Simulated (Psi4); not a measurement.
# wB97M-V/aug-cc-pVDZ run of CH2F2 (difluoromethane)

Aim: the vertical electron affinity of CH2F2 (difluoromethane) at wB97M-V/aug-cc-pVDZ, from 2 runs. 

The calculation is run with Psi4 1.11.

1 further run of the same task is left out (set aside as unsound or not needed).

**Experimental background.**

From NIST CCCBDB, for the gas: dipole moment 1.97 D.

The results are compared with them further down.

## 1. The system as given

The species is CH2F2 (5 atoms), meant as a singlet with charge 0. As SMILES, `FCF`. The shape is that of a PBE0-D4/def2-TZVP optimisation.

Bond lengths: F1–C2 1.351 Å, C2–F3 1.351 Å, C2–H4 1.093 Å, C2–H5 1.094 Å. Angles: F1–C2–F3 108.6°, F1–C2–H4 108.8°, F1–C2–H5 108.8°, F3–C2–H4 108.8°, F3–C2–H5 108.8°, H4–C2–H5 113.0°.

## 2. A single-point energy at wB97M-V/aug-cc-pVDZ

job.py

```python
import psi4

psi4.set_memory('1600 MB')
psi4.set_num_threads(1)
psi4.core.set_output_file('run.log', False)

molecule = psi4.geometry("""
F     -1.073300     0.191200     0.698300
C      0.010100    -0.016900    -0.082300
F      1.090500    -0.179200     0.713200
H     -0.142700    -0.932900    -0.659500
H      0.165300     0.864200    -0.711100
symmetry c1
no_reorient
no_com
""")

options = {'basis': 'aug-cc-pVDZ', 'reference': 'rks', 'puream': True, 'e_convergence': 1e-09, 'd_convergence': 1e-08, 'scf_type': 'pk', 'dft_radial_points': 99, 'dft_spherical_points': 590}
psi4.set_options(options)

E, wfn = psi4.energy('wb97m-v', molecule=molecule, return_wfn=True)
print(f'total energy {E:.8f} hartree = {E * 27.211386:.5f} eV')
```

The run is started by

```
$ python job.py
```

run.log:

```text
[...]
  Running in c1 symmetry.
[...]
  Nuclear repulsion =   77.468210530799936
[...]
  Multiplicity = 1
[...]
  Nalpha       = 13
  Nbeta        = 13
[...]
    Number of basis functions: 87
[...]
   @RKS iter   1:  -238.90615154432570   -4.41571e-01   3.76512e-03 ADIIS/DIIS
[...]
   @RKS iter  11:  -238.94757873169166   -5.40012e-13   2.61658e-09 DIIS
[...]
    Orbital Energies [Eh]
    ---------------------
    Doubly Occupied:
       1A    -24.948189     2A    -24.948182     3A    -10.524290
       4A     -1.404106     5A     -1.347301     6A     -0.838743
       7A     -0.671793     8A     -0.669334     9A     -0.666193
      10A     -0.548020    11A     -0.531044    12A     -0.524289
      13A     -0.456208
[...]
  @RKS Final Energy:  -238.94757873169166
   => Energetics <=
    Nuclear Repulsion Energy =             77.4682105307999365
    One-Electron Energy =                -484.3790553609729272
    Two-Electron Energy =                 187.5231884330007404
    DFT Exchange-Correlation Energy =     -19.6677214412410812
    Empirical Dispersion Energy =           0.0000000000000000
    VV10 Nonlocal Energy =                  0.1077991067216685
    Total Energy =                       -238.9475787316916637
[...]
 Multipole Moments:
 ------------------------------------------------------------------------------------
     Multipole            Electronic (a.u.)      Nuclear  (a.u.)        Total (a.u.)
 ------------------------------------------------------------------------------------
 L = 1.  Multiply by 2.5417464519 to convert [e a0] to [Debye]
 Dipole X            :         -0.4483259            0.4497548            0.0014289
 Dipole Y            :          0.0952958           -0.1173520           -0.0220562
 Dipole Z            :        -21.2412300           20.4829304           -0.7582996
 Magnitude           :                                                    0.7586216
[...]
```

Standard output:

```text
total energy -238.94757873 hartree = -6502.09480 eV
```

Run time: 2 min. Hardware: 1 thread of Intel Xeon Platinum 8259CL at 2.50GHz (Skylake/Cascade Lake), shared host; peak memory 1 GiB.

## 3. The doublet anion, same level

run.py

```python
import numpy as np
from ase.calculators.psi4 import Psi4
from ase import Atoms

atoms = Atoms(['F', 'C', 'F', 'H', 'H'], positions=[
    [-1.073300, 0.191200, 0.698300],
    [0.010100, -0.016900, -0.082300],
    [1.090500, -0.179200, 0.713200],
    [-0.142700, -0.932900, -0.659500],
    [0.165300, 0.864200, -0.711100],
])
calc = Psi4(atoms=atoms, method='wb97m-v', basis='aug-cc-pVDZ', memory='1600MB', num_threads=1, charge=-1, multiplicity=2, label='ch2f2', reference='uks')
calc.psi4.set_options({'puream': True, 'e_convergence': 1e-09, 'd_convergence': 1e-08, 'scf_type': 'pk', 'dft_radial_points': 99, 'dft_spherical_points': 590, 'maxiter': 100})
atoms.calc = calc

print(f'energy: {atoms.get_potential_energy():.6f} eV')
```

The run is started by

```
$ python run.py
```

ch2f2.dat:

```text
[...]
  Running in c1 symmetry.
[...]
  Nuclear repulsion =   77.468210530799951
[...]
  Multiplicity = 2
[...]
  Nalpha       = 14
  Nbeta        = 13
[...]
    Number of basis functions: 87
[...]
   @UKS iter   1:  -238.66308382062525   -1.98504e-01   6.01740e-03 ADIIS/DIIS
[...]
   @UKS iter  23:  -238.91219738532894   -5.40012e-12   5.62290e-09 DIIS
[...]
   @S^2 Observed:                7.508843379E-01
[...]
    Orbital Energies [Eh]
    ---------------------
    Alpha Occupied:
       1A    -24.801283     2A    -24.801277     3A    -10.363814
       4A     -1.256566     5A     -1.200289     6A     -0.686050
       7A     -0.519655     8A     -0.519266     9A     -0.518874
      10A     -0.401889    11A     -0.382611    12A     -0.378592
      13A     -0.303002    14A      0.045881
    Alpha Virtual:
      15A      0.117341    16A      0.136726    17A      0.166945
      18A      0.175367    19A      0.192893    20A      0.294669
      21A      0.306544    22A      0.312182    23A      0.319950
      24A      0.327089    25A      0.348321    26A      0.368114
[...]
  @UKS Final Energy:  -238.91219738532894
   => Energetics <=
    Nuclear Repulsion Energy =             77.4682105307999507
    One-Electron Energy =                -488.2380769018310502
    Two-Electron Energy =                 191.4304755712167889
    DFT Exchange-Correlation Energy =     -19.6830587524513270
    Empirical Dispersion Energy =           0.0000000000000000
    VV10 Nonlocal Energy =                  0.1102521669366777
    Total Energy =                       -238.9121973853289376
[...]
 Multipole Moments:
 ------------------------------------------------------------------------------------
     Multipole            Electronic (a.u.)      Nuclear  (a.u.)        Total (a.u.)
 ------------------------------------------------------------------------------------
 L = 1.  Multiply by 2.5417464519 to convert [e a0] to [Debye]
 Dipole X            :         -0.0094841            0.0050676           -0.0044165
 Dipole Y            :          0.1413961           -0.0757344            0.0656618
 Dipole Z            :          4.8762184           -2.6109082            2.2653102
 Magnitude           :                                                    2.2662659
[...]
```

The script printed:

```text
energy: -6501.132029 eV
```

It took 4.4 min on 1 thread of Intel Xeon Platinum 8259CL at 2.50GHz (Skylake/Cascade Lake), shared host; peak memory 1 GiB.

## 4. Results

At wB97M-V/aug-cc-pVDZ:

| quantity | value |
| --- | --- |
| singlet CH2F2: total energy | -238.94758 Eh |
| singlet CH2F2: dipole moment | 1.93 D |
| singlet CH2F2: HOMO energy | -12.41 eV |
| singlet CH2F2: LUMO energy | 0.46 eV |
| singlet CH2F2: HOMO–LUMO gap | 12.88 eV |
| doublet anion: total energy | -238.91220 Eh |
| doublet anion: HOMO energy (highest over α and β) | 1.25 eV |
| doublet anion: LUMO energy (lowest over α and β) | 3.19 eV |
| doublet anion: ⟨S²⟩ | 0.751 |
| vertical electron affinity (to the doublet anion) | -0.963 eV |

The anion lies 0.96 eV (22.2 kcal/mol) above the neutral: the electron isn't bound at this level, and such a value depends on the basis. At wB97M-V/aug-cc-pVDZ: The measured dipole moment is 1.97 D (NIST CCCBDB); the computed value is 0.04 D (2.1 %) too low. The HOMO (doublet anion) lies at positive energy, 1.25 eV; only total energies tell whether the electron is bound.
